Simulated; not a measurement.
# NaH₂+ (triplet): PBE, r2SCAN, B97M-V, PBE0 over a scan of the scale of all distances, cc-pVQZ, part 2 of 3

Gaussian basis; cc-pVQZ, all electrons in the functionals. Earlier steps stand in the parts before.

## Step 15: r2SCAN, 1.741

The input, in.yaml:

```yaml
crystal:
  periodic: [false, false, false]
  atoms:
    - {symbol: Na, position_ang: [0.000000, 0.000000, 0.000000]}
    - {symbol: H, position_ang: [0.000000, 0.000000, -4.574303]}
    - {symbol: H, position_ang: [0.000000, 0.000000, 4.574303]}
basis:
  gaussian: {orbitals: cc-pVQZ}
total_charge: 1
magnetization: {spin_polarized: true, initial_magnetization: 2}
hamiltonian: {xc: {name: r2SCAN}}
```

Started as:

```
$ dft run in.yaml --threads 1 --pin off --events-out ev --progress --plain --max-ram 2393MiB
```

What it wrote, cut to the lines that bear on the results:

```text
Functional definition: r2SCAN
  name "r2SCAN"
  cite "Furness, Kaplan, Ning, Perdew & Sun, J. Phys. Chem. Lett. 11, 8208 (2020) doi:10.1021/acs.jpclett.0c02405"
  cite "Furness, Kaplan, Ning, Perdew & Sun, J. Phys. Chem. Lett. 11, 9248 (2020) doi:10.1021/acs.jpclett.0c03077"
  parent r2scan
[...]
393 factors; their error is unknown
[...]
mean field -4437.17958458 eV, -163.0633421051 hartree, gradient 3.1e-5 eV, S^2 2.000000; 0 other end points of the search recorded, 0 dependent functions left out
reference -4437.17961008 eV, -163.0633430420 hartree; 7, 5 occupied and 112, 114 virtual orbitals, 393 factors
Total energy: -4437.17961008 eV, -163.0633430420 hartree
```

It took 1.4 s on 1 thread of INTEL XEON PLATINUM 8581C at 2.10GHz, shared host.

From the report: ⟨S²⟩ of the determinant 2.000 (pure triplet: 2.00).

From 1.000: +0.159 eV.

## Step 16: r2SCAN, 2.023

The input, in.yaml:

```yaml
crystal:
  periodic: [false, false, false]
  atoms:
    - {symbol: Na, position_ang: [0.000000, 0.000000, 0.000000]}
    - {symbol: H, position_ang: [0.000000, 0.000000, -5.315230]}
    - {symbol: H, position_ang: [0.000000, 0.000000, 5.315230]}
basis:
  gaussian: {orbitals: cc-pVQZ}
total_charge: 1
magnetization: {spin_polarized: true, initial_magnetization: 2}
hamiltonian: {xc: {name: r2SCAN}}
```

Same command.

What it wrote, cut to the lines that bear on the results:

```text
Functional definition: r2SCAN
  name "r2SCAN"
  cite "Furness, Kaplan, Ning, Perdew & Sun, J. Phys. Chem. Lett. 11, 8208 (2020) doi:10.1021/acs.jpclett.0c02405"
  cite "Furness, Kaplan, Ning, Perdew & Sun, J. Phys. Chem. Lett. 11, 9248 (2020) doi:10.1021/acs.jpclett.0c03077"
  parent r2scan
[...]
393 factors; their error is unknown
[...]
mean field -4437.16569266 eV, -163.0628315863 hartree, gradient 1.3e-5 eV, S^2 2.000000; 0 other end points of the search recorded, 0 dependent functions left out
reference -4437.16572279 eV, -163.0628326936 hartree; 7, 5 occupied and 112, 114 virtual orbitals, 393 factors
Total energy: -4437.16572279 eV, -163.0628326936 hartree
```

Run time: 1.4 s. Hardware: 1 thread of INTEL XEON PLATINUM 8581C at 2.10GHz, shared host.

From the report: ⟨S²⟩ of the determinant 2.000 (pure triplet: 2.00).

From 1.000: +0.173 eV.

## Step 17: r2SCAN, 2.416

The input, in.yaml:

```yaml
crystal:
  periodic: [false, false, false]
  atoms:
    - {symbol: Na, position_ang: [0.000000, 0.000000, 0.000000]}
    - {symbol: H, position_ang: [0.000000, 0.000000, -6.347798]}
    - {symbol: H, position_ang: [0.000000, 0.000000, 6.347798]}
basis:
  gaussian: {orbitals: cc-pVQZ}
total_charge: 1
magnetization: {spin_polarized: true, initial_magnetization: 2}
hamiltonian: {xc: {name: r2SCAN}}
output: {forces: true}
```

Launched as before.

What it wrote:

```text
Functional definition: r2SCAN
  name "r2SCAN"
  cite "Furness, Kaplan, Ning, Perdew & Sun, J. Phys. Chem. Lett. 11, 8208 (2020) doi:10.1021/acs.jpclett.0c02405"
  cite "Furness, Kaplan, Ning, Perdew & Sun, J. Phys. Chem. Lett. 11, 9248 (2020) doi:10.1021/acs.jpclett.0c03077"
  parent r2scan
  parameter k0 = 0.174
  parameter k1 = 0.065
  parameter a1 = 4.9479
  exchange = r2scan_x(k0 = k0, k1 = k1, a1 = a1)
  correlation = r2scan_c
393 factors; their error is unknown
mean field evaluation 1: about -4437.0786 eV, gradient 2.9e0 eV
mean field evaluation 2: about -4437.1742 eV, gradient 4.3e-1 eV
mean field evaluation 4: about -4437.1581 eV, gradient 4.4e-2 eV
mean field evaluation 8: about -4437.1582 eV, gradient 6.3e-6 eV
mean field -4437.15815875 eV, -163.0625547203 hartree, gradient 5.9e-6 eV, S^2 2.000000; 0 other end points of the search recorded, 0 dependent functions left out
the calculation of the forces begins
reference -4437.15819163 eV, -163.0625559286 hartree; 7, 5 occupied and 112, 114 virtual orbitals, 393 factors
Total energy: -4437.15819163 eV, -163.0625559286 hartree
Atom 0 at     0.000000     0.000000     0.000000 Å, force     0.000000    -0.000000     0.000000 eV/Å
Atom 1 at     0.000000     0.000000    -6.347798 Å, force     0.000000    -0.000000     0.002066 eV/Å
Atom 2 at     0.000000     0.000000     6.347798 Å, force     0.000000    -0.000000    -0.002066 eV/Å
Dipole moment:    -0.000000     0.000000     0.000000 e Å
```

It took 1.9 s on 1 thread of INTEL XEON PLATINUM 8581C at 2.10GHz, shared host.

From the report: ⟨S²⟩ of the determinant 2.000 (pure triplet: 2.00).

From 1.000: +0.181 eV.

## Step 18: B97M-V, 0.896

The input, in.yaml:

```yaml
crystal:
  periodic: [false, false, false]
  atoms:
    - {symbol: Na, position_ang: [0.000000, 0.000000, 0.000000]}
    - {symbol: H, position_ang: [0.000000, 0.000000, -2.354150]}
    - {symbol: H, position_ang: [0.000000, 0.000000, 2.354150]}
basis:
  gaussian: {orbitals: cc-pVQZ}
total_charge: 1
magnetization: {spin_polarized: true, initial_magnetization: 2}
hamiltonian: {xc: {name: B97M-V}}
```

Launched as before.

What it wrote, cut to the lines that bear on the results:

```text
Functional definition: B97M-V
  name "B97M-V"
  cite "Mardirossian & Head-Gordon, J. Chem. Phys. 142, 074111 (2015) doi:10.1063/1.4907719"
  cite "Becke, J. Chem. Phys. 107, 8554 (1997) doi:10.1063/1.475007"
  cite "Vydrov & Van Voorhis, J. Chem. Phys. 133, 244103 (2010) doi:10.1063/1.3521275"
  # Of w^i u^j: cxij and so on, Table III.
[...]
  gx(w, u) = cx00 + cx01*u + cx02*u^2 + (cx10 + cx11*u)*w
[...]
  gos(w, u) = cos00 + cos01*u + cos03*u^3 + cos10*w + cos32*w^3*u^2
[...]
      + integral(e_c_pw_mod_opposite_spin*gos(b97_w_opposite, b97_u_opposite)) + vv10(b, c)
393 factors; their error is unknown
[...]
mean field -4437.00014877 eV, -163.0567479605 hartree, gradient 6.6e-5 eV, S^2 2.000049; 0 other end points of the search recorded, 0 dependent functions left out
reference -4437.00021829 eV, -163.0567505156 hartree; 7, 5 occupied and 112, 114 virtual orbitals, 393 factors
Total energy: -4437.00021829 eV, -163.0567505156 hartree
```

Wall time 3.2 s (1 thread of INTEL XEON PLATINUM 8581C at 2.10GHz, shared host).

From the report: ⟨S²⟩ of the determinant 2.000 (pure triplet: 2.00).

## Step 19: B97M-V, 1.000

The input, in.yaml:

```yaml
crystal:
  periodic: [false, false, false]
  atoms:
    - {symbol: Na, position_ang: [0.000000, 0.000000, 0.000000]}
    - {symbol: H, position_ang: [0.000000, 0.000000, -2.627400]}
    - {symbol: H, position_ang: [0.000000, 0.000000, 2.627400]}
basis:
  gaussian: {orbitals: cc-pVQZ}
total_charge: 1
magnetization: {spin_polarized: true, initial_magnetization: 2}
hamiltonian: {xc: {name: B97M-V}}
```

Launched as before.

What it wrote, cut to the lines that bear on the results:

```text
Functional definition: B97M-V
  name "B97M-V"
  cite "Mardirossian & Head-Gordon, J. Chem. Phys. 142, 074111 (2015) doi:10.1063/1.4907719"
  cite "Becke, J. Chem. Phys. 107, 8554 (1997) doi:10.1063/1.475007"
  cite "Vydrov & Van Voorhis, J. Chem. Phys. 133, 244103 (2010) doi:10.1063/1.3521275"
  # Of w^i u^j: cxij and so on, Table III.
[...]
  gx(w, u) = cx00 + cx01*u + cx02*u^2 + (cx10 + cx11*u)*w
[...]
  gos(w, u) = cos00 + cos01*u + cos03*u^3 + cos10*w + cos32*w^3*u^2
[...]
      + integral(e_c_pw_mod_opposite_spin*gos(b97_w_opposite, b97_u_opposite)) + vv10(b, c)
393 factors; their error is unknown
[...]
mean field -4437.06607142 eV, -163.0591705734 hartree, gradient 3.4e-5 eV, S^2 2.000028; 0 other end points of the search recorded, 0 dependent functions left out
reference -4437.06614656 eV, -163.0591733345 hartree; 7, 5 occupied and 112, 114 virtual orbitals, 393 factors
Total energy: -4437.06614656 eV, -163.0591733345 hartree
```

It took 3.9 s on 1 thread of INTEL XEON PLATINUM 8581C at 2.10GHz, shared host.

From the report: ⟨S²⟩ of the determinant 2.000 (pure triplet: 2.00).

## Step 20: B97M-V, 1.107

The input, in.yaml:

```yaml
crystal:
  periodic: [false, false, false]
  atoms:
    - {symbol: Na, position_ang: [0.000000, 0.000000, 0.000000]}
    - {symbol: H, position_ang: [0.000000, 0.000000, -2.908532]}
    - {symbol: H, position_ang: [0.000000, 0.000000, 2.908532]}
basis:
  gaussian: {orbitals: cc-pVQZ}
total_charge: 1
magnetization: {spin_polarized: true, initial_magnetization: 2}
hamiltonian: {xc: {name: B97M-V}}
```

Same command.

What it wrote:

```text
Functional definition: B97M-V
  name "B97M-V"
  cite "Mardirossian & Head-Gordon, J. Chem. Phys. 142, 074111 (2015) doi:10.1063/1.4907719"
  cite "Becke, J. Chem. Phys. 107, 8554 (1997) doi:10.1063/1.475007"
  cite "Vydrov & Van Voorhis, J. Chem. Phys. 133, 244103 (2010) doi:10.1063/1.3521275"
  # Of w^i u^j: cxij and so on, Table III.
  parameter cx00 = 1.000
  parameter cx01 = 1.308
  parameter cx02 = 1.901
  parameter cx10 = 0.416
  parameter cx11 = 3.070
  parameter css00 = 1.000
  parameter css02 = -1.855
  parameter css10 = -5.668
  parameter css32 = -20.497
  parameter css42 = -20.364
  parameter cos00 = 1.000
  parameter cos01 = 1.573
  parameter cos03 = -6.298
  parameter cos10 = 2.535
  parameter cos32 = -6.427
  parameter b = 6.0
  parameter c = 0.01
  gx(w, u) = cx00 + cx01*u + cx02*u^2 + (cx10 + cx11*u)*w
  gss(w, u) = css00 + css02*u^2 + css10*w + (css32*w^3 + css42*w^4)*u^2
  gos(w, u) = cos00 + cos01*u + cos03*u^3 + cos10*w + cos32*w^3*u^2
  exchange = spin_sum(e_x_unif_s*gx(b97_w, b97_u_x))
  correlation = spin_sum(e_c_pw_mod_same_spin*gss(b97_w, b97_u_same))
      + integral(e_c_pw_mod_opposite_spin*gos(b97_w_opposite, b97_u_opposite)) + vv10(b, c)
393 factors; their error is unknown
mean field evaluation 1: about -4436.8922 eV, gradient 4.1e0 eV
mean field evaluation 2: about -4437.0766 eV, gradient 1.3e0 eV
mean field evaluation 4: about -4437.0841 eV, gradient 1.5e-1 eV
mean field evaluation 8: about -4437.0672 eV, gradient 6.0e-4 eV
mean field -4437.06722101 eV, -163.0592128201 hartree, gradient 3.0e-5 eV, S^2 2.000013; 0 other end points of the search recorded, 0 dependent functions left out
reference -4437.06730224 eV, -163.0592158052 hartree; 7, 5 occupied and 112, 114 virtual orbitals, 393 factors
Total energy: -4437.06730224 eV, -163.0592158052 hartree
```

Run time: 3.4 s. Hardware: 1 thread of INTEL XEON PLATINUM 8581C at 2.10GHz, shared host.

From the report: ⟨S²⟩ of the determinant 2.000 (pure triplet: 2.00).

From 1.000: -0.001 eV.

## Step 21: B97M-V, 1.284

The input, in.yaml:

```yaml
crystal:
  periodic: [false, false, false]
  atoms:
    - {symbol: Na, position_ang: [0.000000, 0.000000, 0.000000]}
    - {symbol: H, position_ang: [0.000000, 0.000000, -3.373582]}
    - {symbol: H, position_ang: [0.000000, 0.000000, 3.373582]}
basis:
  gaussian: {orbitals: cc-pVQZ}
total_charge: 1
magnetization: {spin_polarized: true, initial_magnetization: 2}
hamiltonian: {xc: {name: B97M-V}}
```

The command is unchanged.

What it wrote:

```text
Functional definition: B97M-V
  name "B97M-V"
  cite "Mardirossian & Head-Gordon, J. Chem. Phys. 142, 074111 (2015) doi:10.1063/1.4907719"
  cite "Becke, J. Chem. Phys. 107, 8554 (1997) doi:10.1063/1.475007"
  cite "Vydrov & Van Voorhis, J. Chem. Phys. 133, 244103 (2010) doi:10.1063/1.3521275"
  # Of w^i u^j: cxij and so on, Table III.
  parameter cx00 = 1.000
  parameter cx01 = 1.308
  parameter cx02 = 1.901
  parameter cx10 = 0.416
  parameter cx11 = 3.070
  parameter css00 = 1.000
  parameter css02 = -1.855
  parameter css10 = -5.668
  parameter css32 = -20.497
  parameter css42 = -20.364
  parameter cos00 = 1.000
  parameter cos01 = 1.573
  parameter cos03 = -6.298
  parameter cos10 = 2.535
  parameter cos32 = -6.427
  parameter b = 6.0
  parameter c = 0.01
  gx(w, u) = cx00 + cx01*u + cx02*u^2 + (cx10 + cx11*u)*w
  gss(w, u) = css00 + css02*u^2 + css10*w + (css32*w^3 + css42*w^4)*u^2
  gos(w, u) = cos00 + cos01*u + cos03*u^3 + cos10*w + cos32*w^3*u^2
  exchange = spin_sum(e_x_unif_s*gx(b97_w, b97_u_x))
  correlation = spin_sum(e_c_pw_mod_same_spin*gss(b97_w, b97_u_same))
      + integral(e_c_pw_mod_opposite_spin*gos(b97_w_opposite, b97_u_opposite)) + vv10(b, c)
393 factors; their error is unknown
mean field evaluation 1: about -4436.8434 eV, gradient 4.2e0 eV
mean field evaluation 2: about -4437.0385 eV, gradient 1.4e0 eV
mean field evaluation 4: about -4437.0458 eV, gradient 2.2e-2 eV
mean field evaluation 8: about -4437.0286 eV, gradient 7.2e-4 eV
mean field -4437.02857459 eV, -163.0577925903 hartree, gradient 4.4e-6 eV, S^2 2.000003; 0 other end points of the search recorded, 0 dependent functions left out
reference -4437.02866618 eV, -163.0577959560 hartree; 7, 5 occupied and 112, 114 virtual orbitals, 393 factors
Total energy: -4437.02866618 eV, -163.0577959560 hartree
```

Run time: 2.6 s. Hardware: 1 thread of INTEL XEON PLATINUM 8581C at 2.10GHz, shared host.

From the report: ⟨S²⟩ of the determinant 2.000 (pure triplet: 2.00).

From 1.000: +0.037 eV.

## Step 22: B97M-V, 1.508

The input, in.yaml:

```yaml
crystal:
  periodic: [false, false, false]
  atoms:
    - {symbol: Na, position_ang: [0.000000, 0.000000, 0.000000]}
    - {symbol: H, position_ang: [0.000000, 0.000000, -3.962119]}
    - {symbol: H, position_ang: [0.000000, 0.000000, 3.962119]}
basis:
  gaussian: {orbitals: cc-pVQZ}
total_charge: 1
magnetization: {spin_polarized: true, initial_magnetization: 2}
hamiltonian: {xc: {name: B97M-V}}
```

Same command.

What it wrote:

```text
Functional definition: B97M-V
  name "B97M-V"
  cite "Mardirossian & Head-Gordon, J. Chem. Phys. 142, 074111 (2015) doi:10.1063/1.4907719"
  cite "Becke, J. Chem. Phys. 107, 8554 (1997) doi:10.1063/1.475007"
  cite "Vydrov & Van Voorhis, J. Chem. Phys. 133, 244103 (2010) doi:10.1063/1.3521275"
  # Of w^i u^j: cxij and so on, Table III.
  parameter cx00 = 1.000
  parameter cx01 = 1.308
  parameter cx02 = 1.901
  parameter cx10 = 0.416
  parameter cx11 = 3.070
  parameter css00 = 1.000
  parameter css02 = -1.855
  parameter css10 = -5.668
  parameter css32 = -20.497
  parameter css42 = -20.364
  parameter cos00 = 1.000
  parameter cos01 = 1.573
  parameter cos03 = -6.298
  parameter cos10 = 2.535
  parameter cos32 = -6.427
  parameter b = 6.0
  parameter c = 0.01
  gx(w, u) = cx00 + cx01*u + cx02*u^2 + (cx10 + cx11*u)*w
  gss(w, u) = css00 + css02*u^2 + css10*w + (css32*w^3 + css42*w^4)*u^2
  gos(w, u) = cos00 + cos01*u + cos03*u^3 + cos10*w + cos32*w^3*u^2
  exchange = spin_sum(e_x_unif_s*gx(b97_w, b97_u_x))
  correlation = spin_sum(e_c_pw_mod_same_spin*gss(b97_w, b97_u_same))
      + integral(e_c_pw_mod_opposite_spin*gos(b97_w_opposite, b97_u_opposite)) + vv10(b, c)
393 factors; their error is unknown
mean field evaluation 1: about -4436.8009 eV, gradient 4.3e0 eV
mean field evaluation 2: about -4436.9929 eV, gradient 1.4e0 eV
mean field evaluation 4: about -4436.9988 eV, gradient 1.9e-2 eV
mean field evaluation 8: about -4436.9810 eV, gradient 6.7e-4 eV
mean field -4436.98103257 eV, -163.0560454533 hartree, gradient 2.7e-5 eV, S^2 2.000000; 0 other end points of the search recorded, 0 dependent functions left out
reference -4436.98113516 eV, -163.0560492232 hartree; 7, 5 occupied and 112, 114 virtual orbitals, 393 factors
Total energy: -4436.98113516 eV, -163.0560492232 hartree
```

It took 3.1 s on 1 thread of INTEL XEON PLATINUM 8581C at 2.10GHz, shared host.

From the report: ⟨S²⟩ of the determinant 2.000 (pure triplet: 2.00).

From 1.000: +0.085 eV.

## Step 23: B97M-V, 1.741

The input, in.yaml:

```yaml
crystal:
  periodic: [false, false, false]
  atoms:
    - {symbol: Na, position_ang: [0.000000, 0.000000, 0.000000]}
    - {symbol: H, position_ang: [0.000000, 0.000000, -4.574303]}
    - {symbol: H, position_ang: [0.000000, 0.000000, 4.574303]}
basis:
  gaussian: {orbitals: cc-pVQZ}
total_charge: 1
magnetization: {spin_polarized: true, initial_magnetization: 2}
hamiltonian: {xc: {name: B97M-V}}
```

Launched as before.

What it wrote:

```text
Functional definition: B97M-V
  name "B97M-V"
  cite "Mardirossian & Head-Gordon, J. Chem. Phys. 142, 074111 (2015) doi:10.1063/1.4907719"
  cite "Becke, J. Chem. Phys. 107, 8554 (1997) doi:10.1063/1.475007"
  cite "Vydrov & Van Voorhis, J. Chem. Phys. 133, 244103 (2010) doi:10.1063/1.3521275"
  # Of w^i u^j: cxij and so on, Table III.
  parameter cx00 = 1.000
  parameter cx01 = 1.308
  parameter cx02 = 1.901
  parameter cx10 = 0.416
  parameter cx11 = 3.070
  parameter css00 = 1.000
  parameter css02 = -1.855
  parameter css10 = -5.668
  parameter css32 = -20.497
  parameter css42 = -20.364
  parameter cos00 = 1.000
  parameter cos01 = 1.573
  parameter cos03 = -6.298
  parameter cos10 = 2.535
  parameter cos32 = -6.427
  parameter b = 6.0
  parameter c = 0.01
  gx(w, u) = cx00 + cx01*u + cx02*u^2 + (cx10 + cx11*u)*w
  gss(w, u) = css00 + css02*u^2 + css10*w + (css32*w^3 + css42*w^4)*u^2
  gos(w, u) = cos00 + cos01*u + cos03*u^3 + cos10*w + cos32*w^3*u^2
  exchange = spin_sum(e_x_unif_s*gx(b97_w, b97_u_x))
  correlation = spin_sum(e_c_pw_mod_same_spin*gss(b97_w, b97_u_same))
      + integral(e_c_pw_mod_opposite_spin*gos(b97_w_opposite, b97_u_opposite)) + vv10(b, c)
393 factors; their error is unknown
mean field evaluation 1: about -4436.7762 eV, gradient 4.4e0 eV
mean field evaluation 2: about -4436.9632 eV, gradient 1.4e0 eV
mean field evaluation 4: about -4436.9684 eV, gradient 1.7e-2 eV
mean field evaluation 8: about -4436.9505 eV, gradient 4.1e-4 eV
mean field -4436.95053426 eV, -163.0549246608 hartree, gradient 4.0e-5 eV, S^2 2.000000; 0 other end points of the search recorded, 0 dependent functions left out
reference -4436.95064733 eV, -163.0549288161 hartree; 7, 5 occupied and 112, 114 virtual orbitals, 393 factors
Total energy: -4436.95064733 eV, -163.0549288161 hartree
```

Wall time 3.1 s (1 thread of INTEL XEON PLATINUM 8581C at 2.10GHz, shared host).

From the report: ⟨S²⟩ of the determinant 2.000 (pure triplet: 2.00).

From 1.000: +0.115 eV.

## Step 24: B97M-V, 2.023

The input, in.yaml:

```yaml
crystal:
  periodic: [false, false, false]
  atoms:
    - {symbol: Na, position_ang: [0.000000, 0.000000, 0.000000]}
    - {symbol: H, position_ang: [0.000000, 0.000000, -5.315230]}
    - {symbol: H, position_ang: [0.000000, 0.000000, 5.315230]}
basis:
  gaussian: {orbitals: cc-pVQZ}
total_charge: 1
magnetization: {spin_polarized: true, initial_magnetization: 2}
hamiltonian: {xc: {name: B97M-V}}
```

Same command.

What it wrote:

```text
Functional definition: B97M-V
  name "B97M-V"
  cite "Mardirossian & Head-Gordon, J. Chem. Phys. 142, 074111 (2015) doi:10.1063/1.4907719"
  cite "Becke, J. Chem. Phys. 107, 8554 (1997) doi:10.1063/1.475007"
  cite "Vydrov & Van Voorhis, J. Chem. Phys. 133, 244103 (2010) doi:10.1063/1.3521275"
  # Of w^i u^j: cxij and so on, Table III.
  parameter cx00 = 1.000
  parameter cx01 = 1.308
  parameter cx02 = 1.901
  parameter cx10 = 0.416
  parameter cx11 = 3.070
  parameter css00 = 1.000
  parameter css02 = -1.855
  parameter css10 = -5.668
  parameter css32 = -20.497
  parameter css42 = -20.364
  parameter cos00 = 1.000
  parameter cos01 = 1.573
  parameter cos03 = -6.298
  parameter cos10 = 2.535
  parameter cos32 = -6.427
  parameter b = 6.0
  parameter c = 0.01
  gx(w, u) = cx00 + cx01*u + cx02*u^2 + (cx10 + cx11*u)*w
  gss(w, u) = css00 + css02*u^2 + css10*w + (css32*w^3 + css42*w^4)*u^2
  gos(w, u) = cos00 + cos01*u + cos03*u^3 + cos10*w + cos32*w^3*u^2
  exchange = spin_sum(e_x_unif_s*gx(b97_w, b97_u_x))
  correlation = spin_sum(e_c_pw_mod_same_spin*gss(b97_w, b97_u_same))
      + integral(e_c_pw_mod_opposite_spin*gos(b97_w_opposite, b97_u_opposite)) + vv10(b, c)
393 factors; their error is unknown
mean field evaluation 1: about -4436.7614 eV, gradient 4.4e0 eV
mean field evaluation 2: about -4436.9451 eV, gradient 1.3e0 eV
mean field evaluation 4: about -4436.9500 eV, gradient 1.5e-2 eV
mean field evaluation 8: about -4436.9323 eV, gradient 3.3e-4 eV
mean field -4436.93234514 eV, -163.0542562233 hartree, gradient 3.1e-5 eV, S^2 2.000000; 0 other end points of the search recorded, 0 dependent functions left out
reference -4436.93247724 eV, -163.0542610777 hartree; 7, 5 occupied and 112, 114 virtual orbitals, 393 factors
Total energy: -4436.93247724 eV, -163.0542610777 hartree
```

It took 2.9 s on 1 thread of INTEL XEON PLATINUM 8581C at 2.10GHz, shared host.

From the report: ⟨S²⟩ of the determinant 2.000 (pure triplet: 2.00).

From 1.000: +0.134 eV.

## Step 25: B97M-V, 2.416

The input, in.yaml:

```yaml
crystal:
  periodic: [false, false, false]
  atoms:
    - {symbol: Na, position_ang: [0.000000, 0.000000, 0.000000]}
    - {symbol: H, position_ang: [0.000000, 0.000000, -6.347798]}
    - {symbol: H, position_ang: [0.000000, 0.000000, 6.347798]}
basis:
  gaussian: {orbitals: cc-pVQZ}
total_charge: 1
magnetization: {spin_polarized: true, initial_magnetization: 2}
hamiltonian: {xc: {name: B97M-V}}
```

Launched as before.

What it wrote:

```text
Functional definition: B97M-V
  name "B97M-V"
  cite "Mardirossian & Head-Gordon, J. Chem. Phys. 142, 074111 (2015) doi:10.1063/1.4907719"
  cite "Becke, J. Chem. Phys. 107, 8554 (1997) doi:10.1063/1.475007"
  cite "Vydrov & Van Voorhis, J. Chem. Phys. 133, 244103 (2010) doi:10.1063/1.3521275"
  # Of w^i u^j: cxij and so on, Table III.
  parameter cx00 = 1.000
  parameter cx01 = 1.308
  parameter cx02 = 1.901
  parameter cx10 = 0.416
  parameter cx11 = 3.070
  parameter css00 = 1.000
  parameter css02 = -1.855
  parameter css10 = -5.668
  parameter css32 = -20.497
  parameter css42 = -20.364
  parameter cos00 = 1.000
  parameter cos01 = 1.573
  parameter cos03 = -6.298
  parameter cos10 = 2.535
  parameter cos32 = -6.427
  parameter b = 6.0
  parameter c = 0.01
  gx(w, u) = cx00 + cx01*u + cx02*u^2 + (cx10 + cx11*u)*w
  gss(w, u) = css00 + css02*u^2 + css10*w + (css32*w^3 + css42*w^4)*u^2
  gos(w, u) = cos00 + cos01*u + cos03*u^3 + cos10*w + cos32*w^3*u^2
  exchange = spin_sum(e_x_unif_s*gx(b97_w, b97_u_x))
  correlation = spin_sum(e_c_pw_mod_same_spin*gss(b97_w, b97_u_same))
      + integral(e_c_pw_mod_opposite_spin*gos(b97_w_opposite, b97_u_opposite)) + vv10(b, c)
393 factors; their error is unknown
mean field evaluation 1: about -4436.7532 eV, gradient 4.4e0 eV
mean field evaluation 2: about -4436.9350 eV, gradient 1.3e0 eV
mean field evaluation 4: about -4436.9397 eV, gradient 1.4e-2 eV
mean field evaluation 8: about -4436.9221 eV, gradient 2.9e-4 eV
mean field -4436.92211928 eV, -163.0538804297 hartree, gradient 2.7e-5 eV, S^2 2.000000; 0 other end points of the search recorded, 0 dependent functions left out
reference -4436.92227263 eV, -163.0538860653 hartree; 7, 5 occupied and 112, 114 virtual orbitals, 393 factors
Total energy: -4436.92227263 eV, -163.0538860653 hartree
```

Wall time 2.9 s (1 thread of INTEL XEON PLATINUM 8581C at 2.10GHz, shared host).

From the report: ⟨S²⟩ of the determinant 2.000 (pure triplet: 2.00).

From 1.000: +0.144 eV.

(Part 2 of 3 ends here.)

Hardware used for the timed runs behind this: one thread of Intel Xeon Platinum 8581C. The machines were shared, and the program was a development build.
